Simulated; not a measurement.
Wurtzite GaN: PBE at its full settings (plane-wave cutoff 520 eV, 12×12×8 k mesh (along the axes of the cell as run), Fermi–Dirac smearing 0.01 eV, scalar-relativistic PAW data made under PBE) and at cheaper ones, in a cell of 4 atoms with Γ-centred meshes.

```
level and setting                              equilibrium lattice constant a (Å)  c axis length (Å)  bulk modulus (GPa)
---------------------------------------------  ----------------------------------  -----------------  ------------------
PBE                                                                3.218              5.243                 172
PBE (300 eV cutoff)                                                3.217              5.238                 190
PBE (Γ point alone)                                                1.859             12.635                 180
PBE (2×2×2 k mesh)                                                 3.264              5.142                 168
PBE (4×4×4 k mesh)                                                 3.220              5.236                 173
PBE (6×6×6 k mesh)                                                 3.218              5.242                 173
PBE (Fermi-Dirac smearing of 0.3 eV)                               3.218              5.244                 172
```

With the Γ point alone, the relaxation collapsed into an unphysical structure, with neighbouring Ga atoms only 1.859 Å apart in the plane. That row no longer describes wurtzite GaN, and its bulk modulus lies near the full result only by chance.

Largest shifts from the full settings: lattice constant a -42 % (PBE (Γ point alone)), against a difference of +0.91 % of the full result from the reference 3.189 Å (measured, room temperature, not corrected to a static lattice; as tabulated in Lucero et al. (2012), arXiv:1111.4515); lattice parameter c +141 % (PBE (Γ point alone)), against a difference of +1.12 % of the full result from the reference 5.185 Å (measured, room temperature, no zero-point or thermal correction; as tabulated in Lucero et al. (2012), arXiv:1111.4515); bulk modulus +10.5 % (PBE (300 eV cutoff)), against a difference of -18.1 % of the full result from the reference 210 GPa (measured, temperature not stated, not corrected to a static lattice, sources range from 187 to 237; as tabulated in Toher et al. (2017), arXiv:1611.05714).

The program's density-functional and Hartree–Fock values are scalar-relativistic unless marked +SOC, with PAW data made under PBE.

Run with cheap settings on purpose, which may leave them unconverged: PBE (2×2×2 k mesh), PBE (300 eV cutoff), PBE (4×4×4 k mesh), PBE (6×6×6 k mesh), PBE (Fermi-Dirac smearing of 0.3 eV), PBE (Γ point alone).

The program is a quantum-chemistry and plane-wave code.
